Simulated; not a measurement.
# BC2 (quartet): PBE, r2SCAN, PBE0, B3LYP, wB97M-V, B2PLYP over vertical spin and charge gaps, cc-pVTZ, part 2 of 3

Gaussian basis; cc-pVTZ, all electrons in the functionals, frozen cores in the correlation of double hybrids and RPA.

## 16. PBE0, charge 1, quintet

in.yaml reads:

```yaml
crystal:
  periodic: [false, false, false]
  atoms:
    - {symbol: B, position_ang: [0.000000, 0.000000, -1.356900]}
    - {symbol: C, position_ang: [0.000000, 0.000000, 0.059500]}
    - {symbol: C, position_ang: [0.000000, 0.000000, 1.297400]}
basis:
  gaussian: {orbitals: cc-pVTZ}
total_charge: 1
magnetization: {spin_polarized: true, initial_magnetization: 4}
hamiltonian: {xc: {name: PBE0}}
output: {orbitals: {seedname: orbitals}}
```

On the command line:

```console
$ dft run in.yaml --threads 2 --pin off --events-out ev --progress --plain --max-ram 16896MiB --backend cuda --devices 0, --max-vram 18GiB
```

Output, cut to the lines that bear on the results:

```text
Functional definition: PBE0
  name "PBE0"
  cite "Adamo & Barone, J. Chem. Phys. 110, 6158 (1999) doi:10.1063/1.478522"
  cite "Perdew, Burke & Ernzerhof, Phys. Rev. Lett. 77, 3865 (1996) doi:10.1103/PhysRevLett.77.3865"
  parent pbe
[...]
558 factors; their error is unknown
[...]
mean field -2726.71386831 eV, -100.2048864274 hartree, gradient 6.9e-6 eV, S^2 6.022919; 3 other end points of the search recorded, 0 dependent functions left out
reference -2726.71389381 eV, -100.2048873646 hartree; 10, 6 occupied and 80, 84 virtual orbitals, 558 factors
Total energy: -2726.71389381 eV, -100.2048873646 hartree
```

Run time: 4.3 s. Hardware: 1 × H100 (card shared with other runs) with 2 threads of AMD EPYC 7R13, shared host; peak host memory 0.8 GiB.

From the report: ⟨S²⟩ of the determinant 6.023 (pure quintet: 6.00).

From charge 0, quartet: +11.145 eV.

## 17. B3LYP, charge 0, quartet

in.yaml reads:

```yaml
crystal:
  periodic: [false, false, false]
  atoms:
    - {symbol: B, position_ang: [0.000000, 0.000000, -1.356900]}
    - {symbol: C, position_ang: [0.000000, 0.000000, 0.059500]}
    - {symbol: C, position_ang: [0.000000, 0.000000, 1.297400]}
basis:
  gaussian: {orbitals: cc-pVTZ}
magnetization: {spin_polarized: true, initial_magnetization: 3}
hamiltonian: {xc: {name: B3LYP}}
```

Same command.

Output, cut to the lines that bear on the results:

```text
Functional definition: B3LYP
  name "B3LYP"
  cite "Stephens, Devlin, Chabalowski & Frisch, J. Phys. Chem. 98, 11623 (1994) doi:10.1021/j100096a001"
  cite "Becke, Phys. Rev. A 38, 3098 (1988) doi:10.1103/PhysRevA.38.3098"
  cite "Lee, Yang & Parr, Phys. Rev. B 37, 785 (1988) doi:10.1103/PhysRevB.37.785"
  cite "Vosko, Wilk & Nusair, Can. J. Phys. 58, 1200 (1980) doi:10.1139/p80-159"
[...]
540 factors; their error is unknown
[...]
mean field -2741.51780239 eV, -100.7489209703 hartree, gradient 3.2e-5 eV, S^2 3.789021; 2 other end points of the search recorded, 0 dependent functions left out
reference -2741.51800170 eV, -100.7489282950 hartree; 10, 7 occupied and 80, 83 virtual orbitals, 540 factors
Total energy: -2741.51800170 eV, -100.7489282950 hartree
```

It took 3.5 s on 1 × H100 (card shared with other runs) with 2 threads of AMD EPYC 7R13, shared host; peak host memory 0.8 GiB.

From the report: ⟨S²⟩ of the determinant 3.789 (pure quartet: 3.75).

## 18. B3LYP, charge 0, doublet

Edit in.yaml of step 17 so:

```diff
@@ -8,3 +8,3 @@
   gaussian: {orbitals: cc-pVTZ}
-magnetization: {spin_polarized: true, initial_magnetization: 3}
+magnetization: {spin_polarized: true, initial_magnetization: 1}
 hamiltonian: {xc: {name: B3LYP}}
```

Launched as before.

Output, cut to the lines that bear on the results:

```text
Functional definition: B3LYP
  name "B3LYP"
  cite "Stephens, Devlin, Chabalowski & Frisch, J. Phys. Chem. 98, 11623 (1994) doi:10.1021/j100096a001"
  cite "Becke, Phys. Rev. A 38, 3098 (1988) doi:10.1103/PhysRevA.38.3098"
  cite "Lee, Yang & Parr, Phys. Rev. B 37, 785 (1988) doi:10.1103/PhysRevB.37.785"
  cite "Vosko, Wilk & Nusair, Can. J. Phys. 58, 1200 (1980) doi:10.1139/p80-159"
[...]
540 factors; their error is unknown
[...]
mean field -2743.89158439 eV, -100.8361558498 hartree, gradient 3.7e-5 eV, S^2 0.768712; 0 other end points of the search recorded, 0 dependent functions left out
reference -2743.89178505 eV, -100.8361632239 hartree; 9, 8 occupied and 81, 82 virtual orbitals, 540 factors
Total energy: -2743.89178505 eV, -100.8361632239 hartree
```

Run time: 1.7 s. Hardware: 1 × H100 (card shared with other runs) with 2 threads of AMD EPYC 7R13, shared host; peak host memory 0.8 GiB.

From the report: ⟨S²⟩ of the determinant 0.769 (pure doublet: 0.75).

From charge 0, quartet: -2.374 eV.

## 19. B3LYP, charge 0, sextet

Edit in.yaml of step 18 so:

```diff
@@ -8,3 +8,3 @@
   gaussian: {orbitals: cc-pVTZ}
-magnetization: {spin_polarized: true, initial_magnetization: 1}
+magnetization: {spin_polarized: true, initial_magnetization: 5}
 hamiltonian: {xc: {name: B3LYP}}
```

Same command.

Output, cut to the lines that bear on the results:

```text
Functional definition: B3LYP
  name "B3LYP"
  cite "Stephens, Devlin, Chabalowski & Frisch, J. Phys. Chem. 98, 11623 (1994) doi:10.1021/j100096a001"
  cite "Becke, Phys. Rev. A 38, 3098 (1988) doi:10.1103/PhysRevA.38.3098"
  cite "Lee, Yang & Parr, Phys. Rev. B 37, 785 (1988) doi:10.1103/PhysRevB.37.785"
  cite "Vosko, Wilk & Nusair, Can. J. Phys. 58, 1200 (1980) doi:10.1139/p80-159"
[...]
540 factors; their error is unknown
[...]
mean field -2738.33974216 eV, -100.6321294110 hartree, gradient 4.4e-5 eV, S^2 8.768989; 1 other end points of the search recorded, 0 dependent functions left out
reference -2738.33994285 eV, -100.6321367861 hartree; 11, 6 occupied and 79, 84 virtual orbitals, 540 factors
Total energy: -2738.33994285 eV, -100.6321367861 hartree
```

It took 1.5 s on 1 × H100 (card shared with other runs) with 2 threads of AMD EPYC 7R13, shared host; peak host memory 0.81 GiB.

From the report: ⟨S²⟩ of the determinant 8.769 (pure sextet: 8.75).

From charge 0, quartet: +3.178 eV.

## 20. B3LYP, charge 1, triplet

Edit in.yaml of step 19 so:

```diff
@@ -8,3 +8,4 @@
   gaussian: {orbitals: cc-pVTZ}
-magnetization: {spin_polarized: true, initial_magnetization: 5}
+total_charge: 1
+magnetization: {spin_polarized: true, initial_magnetization: 2}
 hamiltonian: {xc: {name: B3LYP}}
```

Same command.

Output, cut to the lines that bear on the results:

```text
Functional definition: B3LYP
  name "B3LYP"
  cite "Stephens, Devlin, Chabalowski & Frisch, J. Phys. Chem. 98, 11623 (1994) doi:10.1021/j100096a001"
  cite "Becke, Phys. Rev. A 38, 3098 (1988) doi:10.1103/PhysRevA.38.3098"
  cite "Lee, Yang & Parr, Phys. Rev. B 37, 785 (1988) doi:10.1103/PhysRevB.37.785"
  cite "Vosko, Wilk & Nusair, Can. J. Phys. 58, 1200 (1980) doi:10.1139/p80-159"
[...]
540 factors; their error is unknown
[...]
mean field -2733.25812259 eV, -100.4453833362 hartree, gradient 6.3e-5 eV, S^2 2.025584; 1 other end points of the search recorded, 0 dependent functions left out
reference -2733.25830820 eV, -100.4453901574 hartree; 9, 7 occupied and 81, 83 virtual orbitals, 540 factors
Total energy: -2733.25830820 eV, -100.4453901574 hartree
```

It took 3.8 s on 1 × H100 (card shared with other runs) with 2 threads of AMD EPYC 7R13, shared host; peak host memory 0.8 GiB.

From the report: ⟨S²⟩ of the determinant 2.026 (pure triplet: 2.00).

From charge 0, quartet: +8.260 eV.

## 21. B3LYP, charge 1, quintet

Edit in.yaml of step 20 so:

```diff
@@ -9,3 +9,3 @@
 total_charge: 1
-magnetization: {spin_polarized: true, initial_magnetization: 2}
+magnetization: {spin_polarized: true, initial_magnetization: 4}
 hamiltonian: {xc: {name: B3LYP}}
```

Launched as before.

Output, cut to the lines that bear on the results:

```text
Functional definition: B3LYP
  name "B3LYP"
  cite "Stephens, Devlin, Chabalowski & Frisch, J. Phys. Chem. 98, 11623 (1994) doi:10.1021/j100096a001"
  cite "Becke, Phys. Rev. A 38, 3098 (1988) doi:10.1103/PhysRevA.38.3098"
  cite "Lee, Yang & Parr, Phys. Rev. B 37, 785 (1988) doi:10.1103/PhysRevB.37.785"
  cite "Vosko, Wilk & Nusair, Can. J. Phys. 58, 1200 (1980) doi:10.1139/p80-159"
[...]
540 factors; their error is unknown
[...]
mean field -2730.25045509 eV, -100.3348535944 hartree, gradient 2.6e-5 eV, S^2 6.013876; 4 other end points of the search recorded, 0 dependent functions left out
reference -2730.25064512 eV, -100.3348605777 hartree; 10, 6 occupied and 80, 84 virtual orbitals, 540 factors
Total energy: -2730.25064512 eV, -100.3348605777 hartree
```

Run time: 4 s. Hardware: 1 × H100 (card shared with other runs) with 2 threads of AMD EPYC 7R13, shared host; peak host memory 0.8 GiB.

From the report: ⟨S²⟩ of the determinant 6.014 (pure quintet: 6.00).

From charge 0, quartet: +11.267 eV.

## 22. wB97M-V, charge 0, quartet

Edit in.yaml of step 21 so:

```diff
@@ -8,4 +8,4 @@
   gaussian: {orbitals: cc-pVTZ}
-total_charge: 1
-magnetization: {spin_polarized: true, initial_magnetization: 4}
-hamiltonian: {xc: {name: B3LYP}}
+magnetization: {spin_polarized: true, initial_magnetization: 3}
+hamiltonian: {xc: {name: wB97M-V}}
+output: {orbitals: {seedname: orbitals}}
```

The command is unchanged.

Output, cut to the lines that bear on the results:

```text
Functional definition: wB97M-V
  name "wB97M-V"
  cite "Mardirossian & Head-Gordon, J. Chem. Phys. 144, 214110 (2016) doi:10.1063/1.4952647"
  cite "Becke, J. Chem. Phys. 107, 8554 (1997) doi:10.1063/1.475007"
  cite "Vydrov & Van Voorhis, J. Chem. Phys. 133, 244103 (2010) doi:10.1063/1.3521275"
  # Of w^i u^j: cxij and so on, Table III.
[...]
  gx(w, u) = 1 - cx + cx01*u + cx10*w
[...]
      + integral(e_c_pw_mod_opposite_spin*gos(b97_w_opposite, b97_u_opposite)) + vv10(b, c)
540 factors; their error is unknown
117 factors; integrals over basis functions are off by at most 3.9e-5 eV
[...]
mean field -2740.18823671 eV, -100.7000603329 hartree, gradient 3.2e-5 eV, S^2 3.797634; 2 other end points of the search recorded, 0 dependent functions left out
reference -2740.18826795 eV, -100.7000614808 hartree; 10, 7 occupied and 80, 83 virtual orbitals, 540 factors
Total energy: -2740.18826795 eV, -100.7000614808 hartree
```

It took 8 s on 1 × H100 (card shared with other runs) with 2 threads of AMD EPYC 7R13, shared host; peak host memory 0.84 GiB.

From the report: ⟨S²⟩ of the determinant 3.798 (pure quartet: 3.75).

## 23. wB97M-V, charge 0, doublet

Edit in.yaml of step 22 so:

```diff
@@ -8,3 +8,3 @@
   gaussian: {orbitals: cc-pVTZ}
-magnetization: {spin_polarized: true, initial_magnetization: 3}
+magnetization: {spin_polarized: true, initial_magnetization: 1}
 hamiltonian: {xc: {name: wB97M-V}}
```

Same command.

Output, cut to the lines that bear on the results:

```text
Functional definition: wB97M-V
  name "wB97M-V"
  cite "Mardirossian & Head-Gordon, J. Chem. Phys. 144, 214110 (2016) doi:10.1063/1.4952647"
  cite "Becke, J. Chem. Phys. 107, 8554 (1997) doi:10.1063/1.475007"
  cite "Vydrov & Van Voorhis, J. Chem. Phys. 133, 244103 (2010) doi:10.1063/1.3521275"
  # Of w^i u^j: cxij and so on, Table III.
[...]
  gx(w, u) = 1 - cx + cx01*u + cx10*w
[...]
      + integral(e_c_pw_mod_opposite_spin*gos(b97_w_opposite, b97_u_opposite)) + vv10(b, c)
540 factors; their error is unknown
117 factors; integrals over basis functions are off by at most 3.9e-5 eV
[...]
mean field -2742.68486432 eV, -100.7918097050 hartree, gradient 3.1e-5 eV, S^2 0.781410; 0 other end points of the search recorded, 0 dependent functions left out
reference -2742.68489713 eV, -100.7918109108 hartree; 9, 8 occupied and 81, 82 virtual orbitals, 540 factors
Total energy: -2742.68489713 eV, -100.7918109108 hartree
```

Run time: 4.3 s. Hardware: 1 × H100 (card shared with other runs) with 2 threads of AMD EPYC 7R13, shared host; peak host memory 0.85 GiB.

From the report: ⟨S²⟩ of the determinant 0.781 (pure doublet: 0.75).

From charge 0, quartet: -2.497 eV.

## 24. wB97M-V, charge 0, sextet

Edit in.yaml of step 23 so:

```diff
@@ -8,4 +8,4 @@
   gaussian: {orbitals: cc-pVTZ}
-magnetization: {spin_polarized: true, initial_magnetization: 1}
+magnetization: {spin_polarized: true, initial_magnetization: 5}
 hamiltonian: {xc: {name: wB97M-V}}
-output: {orbitals: {seedname: orbitals}}
+output: {forces: true, orbitals: {seedname: orbitals}}
```

The command is unchanged.

Output:

```text
Functional definition: wB97M-V
  name "wB97M-V"
  cite "Mardirossian & Head-Gordon, J. Chem. Phys. 144, 214110 (2016) doi:10.1063/1.4952647"
  cite "Becke, J. Chem. Phys. 107, 8554 (1997) doi:10.1063/1.475007"
  cite "Vydrov & Van Voorhis, J. Chem. Phys. 133, 244103 (2010) doi:10.1063/1.3521275"
  # Of w^i u^j: cxij and so on, Table III.
  parameter omega = 0.3/bohr
  parameter cx = 0.15
  parameter cx01 = 1.007
  parameter cx10 = 0.259
  parameter css00 = 0.443
  parameter css04 = -1.437
  parameter css10 = -4.535
  parameter css20 = -3.390
  parameter css43 = 4.278
  parameter cos00 = 1.000
  parameter cos10 = 1.358
  parameter cos20 = 2.924
  parameter cos21 = -8.812
  parameter cos60 = -1.390
  parameter cos61 = 9.142
  parameter b = 6.0
  parameter c = 0.01
  gx(w, u) = 1 - cx + cx01*u + cx10*w
  gss(w, u) = css00 + css04*u^4 + css10*w + css20*w^2 + css43*w^4*u^3
  gos(w, u) = cos00 + cos10*w + (cos20 + cos21*u)*w^2 + (cos60 + cos61*u)*w^6
  exchange = spin_sum(e_x_unif_sr(omega)*gx(b97_w, b97_u_x)) + cx*exact_x_sr(omega) + exact_x_lr(omega)
  correlation = spin_sum(e_c_pw_mod_same_spin*gss(b97_w, b97_u_same))
      + integral(e_c_pw_mod_opposite_spin*gos(b97_w_opposite, b97_u_opposite)) + vv10(b, c)
540 factors; their error is unknown
117 factors; integrals over basis functions are off by at most 3.9e-5 eV
mean field evaluation 1: about -2734.7869 eV, gradient 2.0e1 eV
mean field evaluation 2: about -2735.9263 eV, gradient 1.5e1 eV
mean field evaluation 4: about -2737.0807 eV, gradient 8.8e-1 eV
mean field evaluation 8: about -2737.0998 eV, gradient 3.6e-2 eV
mean field evaluation 16: about -2737.0959 eV, gradient 1.9e-4 eV
mean field -2737.09590709 eV, -100.5864193155 hartree, gradient 3.7e-5 eV, S^2 8.773702; 1 other end points of the search recorded, 0 dependent functions left out
the calculation of the forces begins
reference -2737.09593787 eV, -100.5864204464 hartree; 11, 6 occupied and 79, 84 virtual orbitals, 540 factors
Total energy: -2737.09593787 eV, -100.5864204464 hartree
Atom 0 at     0.000000     0.000000    -1.356900 Å, force    -0.000000    -0.000000     0.150791 eV/Å
Atom 1 at     0.000000     0.000000     0.059500 Å, force     0.000000     0.000000    -7.681405 eV/Å
Atom 2 at     0.000000     0.000000     1.297400 Å, force    -0.000000    -0.000000     7.530614 eV/Å
Dipole moment:     0.000000    -0.000000     0.264220 e Å
```

It took 2.4 s on 1 × H100 (card shared with other runs) with 2 threads of AMD EPYC 7R13, shared host; peak host memory 0.85 GiB.

From the report: ⟨S²⟩ of the determinant 8.774 (pure sextet: 8.75).

From charge 0, quartet: +3.092 eV.

## 25. wB97M-V, charge 1, triplet

Edit in.yaml of step 24 so:

```diff
@@ -8,3 +8,4 @@
   gaussian: {orbitals: cc-pVTZ}
-magnetization: {spin_polarized: true, initial_magnetization: 5}
+total_charge: 1
+magnetization: {spin_polarized: true, initial_magnetization: 2}
 hamiltonian: {xc: {name: wB97M-V}}
```

Same command.

Output:

```text
Functional definition: wB97M-V
  name "wB97M-V"
  cite "Mardirossian & Head-Gordon, J. Chem. Phys. 144, 214110 (2016) doi:10.1063/1.4952647"
  cite "Becke, J. Chem. Phys. 107, 8554 (1997) doi:10.1063/1.475007"
  cite "Vydrov & Van Voorhis, J. Chem. Phys. 133, 244103 (2010) doi:10.1063/1.3521275"
  # Of w^i u^j: cxij and so on, Table III.
  parameter omega = 0.3/bohr
  parameter cx = 0.15
  parameter cx01 = 1.007
  parameter cx10 = 0.259
  parameter css00 = 0.443
  parameter css04 = -1.437
  parameter css10 = -4.535
  parameter css20 = -3.390
  parameter css43 = 4.278
  parameter cos00 = 1.000
  parameter cos10 = 1.358
  parameter cos20 = 2.924
  parameter cos21 = -8.812
  parameter cos60 = -1.390
  parameter cos61 = 9.142
  parameter b = 6.0
  parameter c = 0.01
  gx(w, u) = 1 - cx + cx01*u + cx10*w
  gss(w, u) = css00 + css04*u^4 + css10*w + css20*w^2 + css43*w^4*u^3
  gos(w, u) = cos00 + cos10*w + (cos20 + cos21*u)*w^2 + (cos60 + cos61*u)*w^6
  exchange = spin_sum(e_x_unif_sr(omega)*gx(b97_w, b97_u_x)) + cx*exact_x_sr(omega) + exact_x_lr(omega)
  correlation = spin_sum(e_c_pw_mod_same_spin*gss(b97_w, b97_u_same))
      + integral(e_c_pw_mod_opposite_spin*gos(b97_w_opposite, b97_u_opposite)) + vv10(b, c)
540 factors; their error is unknown
117 factors; integrals over basis functions are off by at most 3.9e-5 eV
mean field evaluation 1: about -2724.6753 eV, gradient 4.1e1 eV
mean field evaluation 2: about -2726.7442 eV, gradient 3.3e1 eV
mean field evaluation 4: about -2731.9759 eV, gradient 3.2e0 eV
mean field evaluation 8: about -2732.0480 eV, gradient 1.8e-1 eV
mean field evaluation 16: about -2732.0465 eV, gradient 2.6e-4 eV
mean field -2732.04647099 eV, -100.4008559613 hartree, gradient 3.3e-5 eV, S^2 2.036456; 1 other end points of the search recorded, 0 dependent functions left out
the calculation of the forces begins
reference -2732.04650513 eV, -100.4008572160 hartree; 9, 7 occupied and 81, 83 virtual orbitals, 540 factors
Total energy: -2732.04650513 eV, -100.4008572160 hartree
Atom 0 at     0.000000     0.000000    -1.356900 Å, force    -0.000000    -0.000000    -0.072899 eV/Å
Atom 1 at     0.000000     0.000000     0.059500 Å, force     0.000000     0.000000     1.995383 eV/Å
Atom 2 at     0.000000     0.000000     1.297400 Å, force    -0.000000    -0.000000    -1.922484 eV/Å
Dipole moment:    -0.000000     0.000000    -0.419511 e Å
```

Wall time 6.5 s (1 × H100 (card shared with other runs) with 2 threads of AMD EPYC 7R13, shared host); peak host memory 0.85 GiB.

From the report: ⟨S²⟩ of the determinant 2.036 (pure triplet: 2.00).

From charge 0, quartet: +8.142 eV.

## 26. wB97M-V, charge 1, quintet

Edit in.yaml of step 25 so:

```diff
@@ -9,4 +9,4 @@
 total_charge: 1
-magnetization: {spin_polarized: true, initial_magnetization: 2}
+magnetization: {spin_polarized: true, initial_magnetization: 4}
 hamiltonian: {xc: {name: wB97M-V}}
-output: {forces: true, orbitals: {seedname: orbitals}}
+output: {orbitals: {seedname: orbitals}}
```

Launched as before.

Output, cut to the lines that bear on the results:

```text
Functional definition: wB97M-V
  name "wB97M-V"
  cite "Mardirossian & Head-Gordon, J. Chem. Phys. 144, 214110 (2016) doi:10.1063/1.4952647"
  cite "Becke, J. Chem. Phys. 107, 8554 (1997) doi:10.1063/1.475007"
  cite "Vydrov & Van Voorhis, J. Chem. Phys. 133, 244103 (2010) doi:10.1063/1.3521275"
  # Of w^i u^j: cxij and so on, Table III.
[...]
  gx(w, u) = 1 - cx + cx01*u + cx10*w
[...]
      + integral(e_c_pw_mod_opposite_spin*gos(b97_w_opposite, b97_u_opposite)) + vv10(b, c)
540 factors; their error is unknown
117 factors; integrals over basis functions are off by at most 3.9e-5 eV
[...]
mean field -2729.01936822 eV, -100.2896119865 hartree, gradient 6.7e-6 eV, S^2 6.015123; 3 other end points of the search recorded, 0 dependent functions left out
reference -2729.01940147 eV, -100.2896132083 hartree; 10, 6 occupied and 80, 84 virtual orbitals, 540 factors
Total energy: -2729.01940147 eV, -100.2896132083 hartree
```

It took 4.7 s on 1 × H100 (card shared with other runs) with 2 threads of AMD EPYC 7R13, shared host; peak host memory 0.85 GiB.

From the report: ⟨S²⟩ of the determinant 6.015 (pure quintet: 6.00).

From charge 0, quartet: +11.169 eV.

## 27. B2PLYP, charge 0, quartet

in.yaml reads:

```yaml
crystal:
  periodic: [false, false, false]
  atoms:
    - {symbol: B, position_ang: [0.000000, 0.000000, -1.356900]}
    - {symbol: C, position_ang: [0.000000, 0.000000, 0.059500]}
    - {symbol: C, position_ang: [0.000000, 0.000000, 1.297400]}
basis:
  gaussian: {orbitals: cc-pVTZ}
magnetization: {spin_polarized: true, initial_magnetization: 3}
hamiltonian: {xc: {name: B2PLYP}}
correlation: {electrons: outside_noble_gas}
```

The command is unchanged.

Output, cut to the lines that bear on the results:

```text
Functional definition: B2PLYP
  name "B2PLYP"
  cite "Grimme, J. Chem. Phys. 124, 034108 (2006) doi:10.1063/1.2148954"
  cite "Becke, Phys. Rev. A 38, 3098 (1988) doi:10.1103/PhysRevA.38.3098"
  cite "Lee, Yang & Parr, Phys. Rev. B 37, 785 (1988) doi:10.1103/PhysRevB.37.785"
[...]
537 factors; integrals over basis functions are off by at most 1.2e-3 eV
[...]
mean field -2736.19605338 eV, -100.5533503012 hartree, gradient 3.4e-6 eV, S^2 3.862629; 2 other end points of the search recorded, 0 dependent functions left out
3 core orbitals not correlated: weight in the atoms' cores, before any rotation towards them, 1.000 or more for the frozen orbitals, at most 0.000 for the correlated occupied ones
reference -2736.19617894 eV, -100.5533549156 hartree; 7, 4 occupied and 80, 83 virtual orbitals, 537 factors
second order -9.99850522 eV of doubles, -0.00000000 eV of singles
Total energy: -2738.89577535 eV, -100.6525632537 hartree
```

It took 3.2 s on 1 × H100 (card shared with other runs) with 2 threads of AMD EPYC 7R13, shared host; peak host memory 0.79 GiB.

From the report: ⟨S²⟩ of the determinant 3.863 (pure quartet: 3.75).

## 28. B2PLYP, charge 0, doublet

Edit in.yaml of step 27 so:

```diff
@@ -8,3 +8,3 @@
   gaussian: {orbitals: cc-pVTZ}
-magnetization: {spin_polarized: true, initial_magnetization: 3}
+magnetization: {spin_polarized: true, initial_magnetization: 1}
 hamiltonian: {xc: {name: B2PLYP}}
```

The command is unchanged.

Output, cut to the lines that bear on the results:

```text
Functional definition: B2PLYP
  name "B2PLYP"
  cite "Grimme, J. Chem. Phys. 124, 034108 (2006) doi:10.1063/1.2148954"
  cite "Becke, Phys. Rev. A 38, 3098 (1988) doi:10.1103/PhysRevA.38.3098"
  cite "Lee, Yang & Parr, Phys. Rev. B 37, 785 (1988) doi:10.1103/PhysRevB.37.785"
[...]
537 factors; integrals over basis functions are off by at most 1.2e-3 eV
[...]
mean field -2738.18574373 eV, -100.6264700730 hartree, gradient 7.9e-6 eV, S^2 0.805565; 4 other end points of the search recorded, 0 dependent functions left out
3 core orbitals not correlated: weight in the atoms' cores, before any rotation towards them, 1.000 or more for the frozen orbitals, at most 0.000 for the correlated occupied ones
reference -2738.18587092 eV, -100.6264747472 hartree; 6, 5 occupied and 81, 82 virtual orbitals, 537 factors
second order -11.64290719 eV of doubles, -0.00000000 eV of singles
Total energy: -2741.32945586 eV, -100.7419993630 hartree
```

Wall time 5 s (1 × H100 (card shared with other runs) with 2 threads of AMD EPYC 7R13, shared host); peak host memory 0.79 GiB.

From the report: ⟨S²⟩ of the determinant 0.806 (pure doublet: 0.75).

From charge 0, quartet: -2.434 eV.

(Continued in part 3 of 3.)
